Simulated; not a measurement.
With plane-wave PAW r²SCAN, PtS in the tetragonal phase (P4_2/mmc; Pt on 2c, S on 2e) relaxes to a = 3.496 Å, c = 6.111 Å. Pt has 4 nearest neighbours from 2.32 Å (square planar); S has 4 nearest neighbours from 2.32 Å (tetrahedral). Against the elements it lies at -0.55 eV/atom, with no fitted shifts.

It is gapped at this level: 0.78 eV (direct). The valence maximum lies at M and the conduction minimum at M.

Measured, for comparison: gap (eV) 0.80 [room temperature; as given in M. J. van Setten, M. Giantomassi, X. Gonze et al., Physical review. B. (2017), arXiv:1709.07349] against 0.78 (no spin–orbit coupling). The calculation is for a static lattice.

The first step of the workflow began from a Materials Project structure, measured or hypothetical; the Crystallography Open Database files this formula in space group No. 131, but the cells were not matched. Its standing as an ambient phase is unchecked. The cell was relaxed with r²SCAN under the symmetry of its start; its stability against distortions is not shown here. No spin polarisation was allowed. The references are the lowest solids computed at this level, not always the standard phases. Scalar-relativistic: spin–orbit coupling is off unless named, which matters more the heavier the elements.

Potentials: the earlier of the program's two PAW sets. The files were generated under PBE; for other functionals the program regenerates the frozen cores, and for LDA and PBEsol the local potential too.
